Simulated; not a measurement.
# AlH₃F (doublet): PBE, r2SCAN, PBE0 over a scan of the distance Al1–H4 along a hydrogen transfer, cc-pVDZ, part 2 of 3

Gaussian basis; cc-pVDZ, all electrons in the functionals.

## (16) r2SCAN, 1.769 Å

File in.yaml:

```yaml
crystal:
  periodic: [false, false, false]
  atoms:
    - {symbol: Al, position_ang: [-1.091633, 0.000000, 0.000000]}
    - {symbol: H, position_ang: [-1.884557, 1.373384, 0.000000]}
    - {symbol: H, position_ang: [-1.884557, -1.373384, 0.000000]}
    - {symbol: H, position_ang: [0.677367, 0.000000, 0.000000]}
    - {symbol: F, position_ang: [1.714367, 0.000000, 0.000000]}
basis:
  gaussian: {orbitals: cc-pVDZ}
magnetization: {spin_polarized: true, initial_magnetization: 1}
hamiltonian: {xc: {name: r2SCAN}}
```

Launch:

```bash
> dft run in.yaml --threads 1 --pin off --events-out ev --progress --plain --max-ram 2393MiB
```

Standard output, cut to the lines that bear on the results:

```text
Functional definition: r2SCAN
  name "r2SCAN"
  cite "Furness, Kaplan, Ning, Perdew & Sun, J. Phys. Chem. Lett. 11, 8208 (2020) doi:10.1021/acs.jpclett.0c02405"
  cite "Furness, Kaplan, Ning, Perdew & Sun, J. Phys. Chem. Lett. 11, 9248 (2020) doi:10.1021/acs.jpclett.0c03077"
  parent r2scan
[...]
563 factors; their error is unknown
[...]
mean field -9358.21670318 eV, -343.9081206147 hartree, gradient 2.8e-5 eV, S^2 0.753474; 0 other end points of the search recorded, 0 dependent functions left out
reference -9358.21671904 eV, -343.9081211977 hartree; 13, 12 occupied and 34, 35 virtual orbitals, 563 factors
Total energy: -9358.21671904 eV, -343.9081211977 hartree
```

Run time: 2.8 s. Hardware: 1 thread of Arm Neoverse V1, shared host.

From the report: ⟨S²⟩ of the determinant 0.753 (pure doublet: 0.75).

From 1.586 Å: -0.546 eV.

## (17) r2SCAN, 1.815 Å

File in.yaml:

```yaml
crystal:
  periodic: [false, false, false]
  atoms:
    - {symbol: Al, position_ang: [-1.092579, 0.000000, 0.000000]}
    - {symbol: H, position_ang: [-1.885503, 1.373384, 0.000000]}
    - {symbol: H, position_ang: [-1.885503, -1.373384, 0.000000]}
    - {symbol: H, position_ang: [0.722421, 0.000000, 0.000000]}
    - {symbol: F, position_ang: [1.713421, 0.000000, 0.000000]}
basis:
  gaussian: {orbitals: cc-pVDZ}
magnetization: {spin_polarized: true, initial_magnetization: 1}
hamiltonian: {xc: {name: r2SCAN}}
output: {forces: true}
```

Same command.

Standard output:

```text
Functional definition: r2SCAN
  name "r2SCAN"
  cite "Furness, Kaplan, Ning, Perdew & Sun, J. Phys. Chem. Lett. 11, 8208 (2020) doi:10.1021/acs.jpclett.0c02405"
  cite "Furness, Kaplan, Ning, Perdew & Sun, J. Phys. Chem. Lett. 11, 9248 (2020) doi:10.1021/acs.jpclett.0c03077"
  parent r2scan
  parameter k0 = 0.174
  parameter k1 = 0.065
  parameter a1 = 4.9479
  exchange = r2scan_x(k0 = k0, k1 = k1, a1 = a1)
  correlation = r2scan_c
563 factors; their error is unknown
mean field evaluation 1: about -9356.6212 eV, gradient 2.2e1 eV
mean field evaluation 2: about -9352.2194 eV, gradient 4.3e1 eV
mean field evaluation 4: about -9358.3212 eV, gradient 8.2e-1 eV
mean field evaluation 8: about -9358.2974 eV, gradient 5.8e-2 eV
mean field evaluation 16: about -9358.2974 eV, gradient 3.0e-5 eV
mean field -9358.29744010 eV, -343.9110876418 hartree, gradient 3.0e-5 eV, S^2 0.753323; 0 other end points of the search recorded, 0 dependent functions left out
the calculation of the forces begins
reference -9358.29745602 eV, -343.9110882270 hartree; 13, 12 occupied and 34, 35 virtual orbitals, 563 factors
Total energy: -9358.29745602 eV, -343.9110882270 hartree
Atom 0 at    -1.092579     0.000000     0.000000 Å, force    -1.326012    -0.000000    -0.000000 eV/Å
Atom 1 at    -1.885503     1.373384     0.000000 Å, force    -0.052980     0.216248     0.000000 eV/Å
Atom 2 at    -1.885503    -1.373384     0.000000 Å, force    -0.052980    -0.216248     0.000000 eV/Å
Atom 3 at     0.722421     0.000000     0.000000 Å, force     1.231085    -0.000000    -0.000000 eV/Å
Atom 4 at     1.713421     0.000000     0.000000 Å, force     0.200887     0.000000     0.000000 eV/Å
Dipole moment:    -0.377462    -0.000000    -0.000000 e Å
```

Wall time 3.2 s (1 thread of Arm Neoverse V1, shared host).

From the report: ⟨S²⟩ of the determinant 0.753 (pure doublet: 0.75).

From 1.586 Å: -0.627 eV.

## (18) r2SCAN, 1.860 Å

File in.yaml:

```yaml
crystal:
  periodic: [false, false, false]
  atoms:
    - {symbol: Al, position_ang: [-1.093505, 0.000000, 0.000000]}
    - {symbol: H, position_ang: [-1.886428, 1.373384, 0.000000]}
    - {symbol: H, position_ang: [-1.886428, -1.373384, 0.000000]}
    - {symbol: H, position_ang: [0.766495, 0.000000, 0.000000]}
    - {symbol: F, position_ang: [1.712495, 0.000000, 0.000000]}
basis:
  gaussian: {orbitals: cc-pVDZ}
magnetization: {spin_polarized: true, initial_magnetization: 1}
hamiltonian: {xc: {name: r2SCAN}}
output: {forces: true}
```

Same command.

Standard output:

```text
Functional definition: r2SCAN
  name "r2SCAN"
  cite "Furness, Kaplan, Ning, Perdew & Sun, J. Phys. Chem. Lett. 11, 8208 (2020) doi:10.1021/acs.jpclett.0c02405"
  cite "Furness, Kaplan, Ning, Perdew & Sun, J. Phys. Chem. Lett. 11, 9248 (2020) doi:10.1021/acs.jpclett.0c03077"
  parent r2scan
  parameter k0 = 0.174
  parameter k1 = 0.065
  parameter a1 = 4.9479
  exchange = r2scan_x(k0 = k0, k1 = k1, a1 = a1)
  correlation = r2scan_c
563 factors; their error is unknown
mean field evaluation 1: about -9356.6315 eV, gradient 2.2e1 eV
mean field evaluation 2: about -9353.3105 eV, gradient 3.9e1 eV
mean field evaluation 4: about -9358.3470 eV, gradient 6.8e-1 eV
mean field evaluation 8: about -9358.3214 eV, gradient 5.2e-2 eV
mean field evaluation 16: about -9358.3214 eV, gradient 2.5e-5 eV
mean field -9358.32139070 eV, -343.9119678100 hartree, gradient 2.5e-5 eV, S^2 0.753219; 0 other end points of the search recorded, 0 dependent functions left out
the calculation of the forces begins
reference -9358.32140666 eV, -343.9119683968 hartree; 13, 12 occupied and 34, 35 virtual orbitals, 563 factors
Total energy: -9358.32140666 eV, -343.9119683968 hartree
Atom 0 at    -1.093505     0.000000     0.000000 Å, force    -1.260048    -0.000000     0.000000 eV/Å
Atom 1 at    -1.886428     1.373384     0.000000 Å, force    -0.073412     0.222603     0.000000 eV/Å
Atom 2 at    -1.886428    -1.373384     0.000000 Å, force    -0.073412    -0.222603     0.000000 eV/Å
Atom 3 at     0.766495     0.000000     0.000000 Å, force    -0.274235    -0.000000    -0.000000 eV/Å
Atom 4 at     1.712495     0.000000     0.000000 Å, force     1.681106     0.000000     0.000000 eV/Å
Dipole moment:    -0.343086    -0.000000     0.000000 e Å
```

It took 3.6 s on 1 thread of Arm Neoverse V1, shared host.

From the report: ⟨S²⟩ of the determinant 0.753 (pure doublet: 0.75).

From 1.586 Å: -0.651 eV.

## (19) r2SCAN, 1.906 Å

File in.yaml:

```yaml
crystal:
  periodic: [false, false, false]
  atoms:
    - {symbol: Al, position_ang: [-1.094451, 0.000000, 0.000000]}
    - {symbol: H, position_ang: [-1.887375, 1.373384, 0.000000]}
    - {symbol: H, position_ang: [-1.887375, -1.373384, 0.000000]}
    - {symbol: H, position_ang: [0.811549, 0.000000, 0.000000]}
    - {symbol: F, position_ang: [1.711549, 0.000000, 0.000000]}
basis:
  gaussian: {orbitals: cc-pVDZ}
magnetization: {spin_polarized: true, initial_magnetization: 1}
hamiltonian: {xc: {name: r2SCAN}}
output: {forces: true}
```

Same command.

Standard output:

```text
Functional definition: r2SCAN
  name "r2SCAN"
  cite "Furness, Kaplan, Ning, Perdew & Sun, J. Phys. Chem. Lett. 11, 8208 (2020) doi:10.1021/acs.jpclett.0c02405"
  cite "Furness, Kaplan, Ning, Perdew & Sun, J. Phys. Chem. Lett. 11, 9248 (2020) doi:10.1021/acs.jpclett.0c03077"
  parent r2scan
  parameter k0 = 0.174
  parameter k1 = 0.065
  parameter a1 = 4.9479
  exchange = r2scan_x(k0 = k0, k1 = k1, a1 = a1)
  correlation = r2scan_c
563 factors; their error is unknown
mean field evaluation 1: about -9356.5371 eV, gradient 2.2e1 eV
mean field evaluation 2: about -9353.9807 eV, gradient 3.7e1 eV
mean field evaluation 4: about -9358.2858 eV, gradient 5.9e-1 eV
mean field evaluation 8: about -9358.2588 eV, gradient 4.8e-2 eV
mean field evaluation 16: about -9358.2588 eV, gradient 2.2e-5 eV
mean field -9358.25878773 eV, -343.9096671934 hartree, gradient 2.2e-5 eV, S^2 0.753145; 0 other end points of the search recorded, 0 dependent functions left out
the calculation of the forces begins
reference -9358.25880373 eV, -343.9096677814 hartree; 13, 12 occupied and 34, 35 virtual orbitals, 563 factors
Total energy: -9358.25880373 eV, -343.9096677814 hartree
Atom 0 at    -1.094451     0.000000     0.000000 Å, force    -1.197283    -0.000000    -0.000000 eV/Å
Atom 1 at    -1.887375     1.373384     0.000000 Å, force    -0.092745     0.228293     0.000000 eV/Å
Atom 2 at    -1.887375    -1.373384     0.000000 Å, force    -0.092745    -0.228293     0.000000 eV/Å
Atom 3 at     0.811549     0.000000     0.000000 Å, force    -2.603555    -0.000000    -0.000000 eV/Å
Atom 4 at     1.711549     0.000000     0.000000 Å, force     3.986328     0.000000     0.000000 eV/Å
Dipole moment:    -0.308239    -0.000000    -0.000000 e Å
```

Wall time 3.1 s (1 thread of Arm Neoverse V1, shared host).

From the report: ⟨S²⟩ of the determinant 0.753 (pure doublet: 0.75).

From 1.586 Å: -0.588 eV.

## (20) PBE0, 1.475 Å

File in.yaml:

```yaml
crystal:
  periodic: [false, false, false]
  atoms:
    - {symbol: Al, position_ang: [-1.085586, 0.000000, 0.000000]}
    - {symbol: H, position_ang: [-1.878510, 1.373384, 0.000000]}
    - {symbol: H, position_ang: [-1.878510, -1.373384, 0.000000]}
    - {symbol: H, position_ang: [0.389414, 0.000000, 0.000000]}
    - {symbol: F, position_ang: [1.720414, 0.000000, 0.000000]}
basis:
  gaussian: {orbitals: cc-pVDZ}
magnetization: {spin_polarized: true, initial_magnetization: 1}
hamiltonian: {xc: {name: PBE0}}
output: {forces: true, orbitals: {seedname: orbitals}}
```

Launched as before.

Standard output:

```text
Functional definition: PBE0
  name "PBE0"
  cite "Adamo & Barone, J. Chem. Phys. 110, 6158 (1999) doi:10.1063/1.478522"
  cite "Perdew, Burke & Ernzerhof, Phys. Rev. Lett. 77, 3865 (1996) doi:10.1103/PhysRevLett.77.3865"
  parent pbe
  parameter a = 0.25
  parameter kappa = 0.804
  parameter beta = 0.06672455060314922
  exchange = (1 - a)*pbe_x(kappa = kappa, mu = beta*pi^2/3) + a*exact_x
  correlation = pbe_c(beta = beta)
435 factors; integrals over basis functions are off by at most 1.1e-3 eV
mean field evaluation 1: about -9351.4125 eV, gradient 2.1e1 eV
mean field evaluation 2: about -9344.3956 eV, gradient 4.9e1 eV
mean field evaluation 4: about -9353.2790 eV, gradient 1.5e0 eV
mean field evaluation 8: about -9353.3252 eV, gradient 1.6e-2 eV
mean field evaluation 16: about -9353.3252 eV, gradient 6.9e-5 eV
mean field -9353.32521262 eV, -343.7283616522 hartree, gradient 6.9e-5 eV, S^2 0.755012; 0 other end points of the search recorded, 0 dependent functions left out
the calculation of the forces begins
reference -9353.32524165 eV, -343.7283627190 hartree; 13, 12 occupied and 34, 35 virtual orbitals, 435 factors
Total energy: -9353.32524165 eV, -343.7283627190 hartree
Atom 0 at    -1.085586     0.000000     0.000000 Å, force    -3.307481    -0.000000    -0.000000 eV/Å
Atom 1 at    -1.878510     1.373384     0.000000 Å, force     0.049223     0.175332    -0.000000 eV/Å
Atom 2 at    -1.878510    -1.373384     0.000000 Å, force     0.049223    -0.175332    -0.000000 eV/Å
Atom 3 at     0.389414     0.000000     0.000000 Å, force     4.224563    -0.000000     0.000000 eV/Å
Atom 4 at     1.720414     0.000000     0.000000 Å, force    -1.015528    -0.000000    -0.000000 eV/Å
Dipole moment:    -0.480132     0.000000     0.000000 e Å
```

It took 1.8 s on 1 thread of Arm Neoverse V1, shared host.

From the report: ⟨S²⟩ of the determinant 0.755 (pure doublet: 0.75).

## (21) PBE0, 1.586 Å

File in.yaml:

```yaml
crystal:
  periodic: [false, false, false]
  atoms:
    - {symbol: Al, position_ang: [-1.087866, 0.000000, 0.000000]}
    - {symbol: H, position_ang: [-1.880790, 1.373384, 0.000000]}
    - {symbol: H, position_ang: [-1.880790, -1.373384, 0.000000]}
    - {symbol: H, position_ang: [0.497982, 0.000000, 0.000000]}
    - {symbol: F, position_ang: [1.718134, 0.000000, 0.000000]}
basis:
  gaussian: {orbitals: cc-pVDZ}
magnetization: {spin_polarized: true, initial_magnetization: 1}
hamiltonian: {xc: {name: PBE0}}
output: {orbitals: {seedname: orbitals}}
```

Same command.

Standard output, cut to the lines that bear on the results:

```text
Functional definition: PBE0
  name "PBE0"
  cite "Adamo & Barone, J. Chem. Phys. 110, 6158 (1999) doi:10.1063/1.478522"
  cite "Perdew, Burke & Ernzerhof, Phys. Rev. Lett. 77, 3865 (1996) doi:10.1103/PhysRevLett.77.3865"
  parent pbe
[...]
435 factors; integrals over basis functions are off by at most 1.4e-3 eV
[...]
mean field -9353.74645416 eV, -343.7438419935 hartree, gradient 6.8e-6 eV, S^2 0.754876; 0 other end points of the search recorded, 0 dependent functions left out
reference -9353.74648368 eV, -343.7438430781 hartree; 13, 12 occupied and 34, 35 virtual orbitals, 435 factors
Total energy: -9353.74648368 eV, -343.7438430781 hartree
```

Run time: 1.4 s. Hardware: 1 thread of Arm Neoverse V1, shared host.

From the report: ⟨S²⟩ of the determinant 0.755 (pure doublet: 0.75).

## (22) PBE0, 1.632 Å

File in.yaml:

```yaml
crystal:
  periodic: [false, false, false]
  atoms:
    - {symbol: Al, position_ang: [-1.088815, 0.000000, 0.000000]}
    - {symbol: H, position_ang: [-1.881739, 1.373384, 0.000000]}
    - {symbol: H, position_ang: [-1.881739, -1.373384, 0.000000]}
    - {symbol: H, position_ang: [0.543185, 0.000000, 0.000000]}
    - {symbol: F, position_ang: [1.717185, 0.000000, 0.000000]}
basis:
  gaussian: {orbitals: cc-pVDZ}
magnetization: {spin_polarized: true, initial_magnetization: 1}
hamiltonian: {xc: {name: PBE0}}
output: {orbitals: {seedname: orbitals}}
```

Same command.

Standard output, cut to the lines that bear on the results:

```text
Functional definition: PBE0
  name "PBE0"
  cite "Adamo & Barone, J. Chem. Phys. 110, 6158 (1999) doi:10.1063/1.478522"
  cite "Perdew, Burke & Ernzerhof, Phys. Rev. Lett. 77, 3865 (1996) doi:10.1103/PhysRevLett.77.3865"
  parent pbe
[...]
435 factors; integrals over basis functions are off by at most 1.6e-3 eV
[...]
mean field -9353.90646735 eV, -343.7497223697 hartree, gradient 3.5e-5 eV, S^2 0.754453; 0 other end points of the search recorded, 0 dependent functions left out
reference -9353.90649714 eV, -343.7497234644 hartree; 13, 12 occupied and 34, 35 virtual orbitals, 435 factors
Total energy: -9353.90649714 eV, -343.7497234644 hartree
```

Wall time 1.4 s (1 thread of Arm Neoverse V1, shared host).

From the report: ⟨S²⟩ of the determinant 0.754 (pure doublet: 0.75).

From 1.586 Å: -0.160 eV.

## (23) PBE0, 1.677 Å

File in.yaml:

```yaml
crystal:
  periodic: [false, false, false]
  atoms:
    - {symbol: Al, position_ang: [-1.089741, 0.000000, 0.000000]}
    - {symbol: H, position_ang: [-1.882664, 1.373384, 0.000000]}
    - {symbol: H, position_ang: [-1.882664, -1.373384, 0.000000]}
    - {symbol: H, position_ang: [0.587259, 0.000000, 0.000000]}
    - {symbol: F, position_ang: [1.716259, 0.000000, 0.000000]}
basis:
  gaussian: {orbitals: cc-pVDZ}
magnetization: {spin_polarized: true, initial_magnetization: 1}
hamiltonian: {xc: {name: PBE0}}
output: {orbitals: {seedname: orbitals}}
```

Launched as before.

Standard output, cut to the lines that bear on the results:

```text
Functional definition: PBE0
  name "PBE0"
  cite "Adamo & Barone, J. Chem. Phys. 110, 6158 (1999) doi:10.1063/1.478522"
  cite "Perdew, Burke & Ernzerhof, Phys. Rev. Lett. 77, 3865 (1996) doi:10.1103/PhysRevLett.77.3865"
  parent pbe
[...]
436 factors; integrals over basis functions are off by at most 1.8e-3 eV
[...]
mean field -9354.05736623 eV, -343.7552678011 hartree, gradient 2.8e-5 eV, S^2 0.753908; 0 other end points of the search recorded, 0 dependent functions left out
reference -9354.05739632 eV, -343.7552689068 hartree; 13, 12 occupied and 34, 35 virtual orbitals, 436 factors
Total energy: -9354.05739632 eV, -343.7552689068 hartree
```

It took 1.5 s on 1 thread of Arm Neoverse V1, shared host.

From the report: ⟨S²⟩ of the determinant 0.754 (pure doublet: 0.75).

From 1.586 Å: -0.311 eV.

## (24) PBE0, 1.723 Å

File in.yaml:

```yaml
crystal:
  periodic: [false, false, false]
  atoms:
    - {symbol: Al, position_ang: [-1.090687, 0.000000, 0.000000]}
    - {symbol: H, position_ang: [-1.883611, 1.373384, 0.000000]}
    - {symbol: H, position_ang: [-1.883611, -1.373384, 0.000000]}
    - {symbol: H, position_ang: [0.632313, 0.000000, 0.000000]}
    - {symbol: F, position_ang: [1.715313, 0.000000, 0.000000]}
basis:
  gaussian: {orbitals: cc-pVDZ}
magnetization: {spin_polarized: true, initial_magnetization: 1}
hamiltonian: {xc: {name: PBE0}}
output: {orbitals: {seedname: orbitals}}
```

The command is unchanged.

Standard output, cut to the lines that bear on the results:

```text
Functional definition: PBE0
  name "PBE0"
  cite "Adamo & Barone, J. Chem. Phys. 110, 6158 (1999) doi:10.1063/1.478522"
  cite "Perdew, Burke & Ernzerhof, Phys. Rev. Lett. 77, 3865 (1996) doi:10.1103/PhysRevLett.77.3865"
  parent pbe
[...]
437 factors; integrals over basis functions are off by at most 1.9e-3 eV
[...]
mean field -9354.20297922 eV, -343.7606189800 hartree, gradient 7.7e-5 eV, S^2 0.753326; 0 other end points of the search recorded, 0 dependent functions left out
reference -9354.20300964 eV, -343.7606200977 hartree; 13, 12 occupied and 34, 35 virtual orbitals, 437 factors
Total energy: -9354.20300964 eV, -343.7606200977 hartree
```

It took 1.7 s on 1 thread of Arm Neoverse V1, shared host.

From the report: ⟨S²⟩ of the determinant 0.753 (pure doublet: 0.75).

From 1.586 Å: -0.457 eV.

## (25) PBE0, 1.769 Å

File in.yaml:

```yaml
crystal:
  periodic: [false, false, false]
  atoms:
    - {symbol: Al, position_ang: [-1.091633, 0.000000, 0.000000]}
    - {symbol: H, position_ang: [-1.884557, 1.373384, 0.000000]}
    - {symbol: H, position_ang: [-1.884557, -1.373384, 0.000000]}
    - {symbol: H, position_ang: [0.677367, 0.000000, 0.000000]}
    - {symbol: F, position_ang: [1.714367, 0.000000, 0.000000]}
basis:
  gaussian: {orbitals: cc-pVDZ}
magnetization: {spin_polarized: true, initial_magnetization: 1}
hamiltonian: {xc: {name: PBE0}}
output: {orbitals: {seedname: orbitals}}
```

Launched as before.

Standard output, cut to the lines that bear on the results:

```text
Functional definition: PBE0
  name "PBE0"
  cite "Adamo & Barone, J. Chem. Phys. 110, 6158 (1999) doi:10.1063/1.478522"
  cite "Perdew, Burke & Ernzerhof, Phys. Rev. Lett. 77, 3865 (1996) doi:10.1103/PhysRevLett.77.3865"
  parent pbe
[...]
437 factors; integrals over basis functions are off by at most 1.9e-3 eV
[...]
mean field -9354.33099039 eV, -343.7653233037 hartree, gradient 6.2e-5 eV, S^2 0.752813; 0 other end points of the search recorded, 0 dependent functions left out
reference -9354.33102113 eV, -343.7653244332 hartree; 13, 12 occupied and 34, 35 virtual orbitals, 437 factors
Total energy: -9354.33102113 eV, -343.7653244332 hartree
```

It took 1.5 s on 1 thread of Arm Neoverse V1, shared host.

From the report: ⟨S²⟩ of the determinant 0.753 (pure doublet: 0.75).

From 1.586 Å: -0.585 eV.

(Part 2 of 3 ends here.)
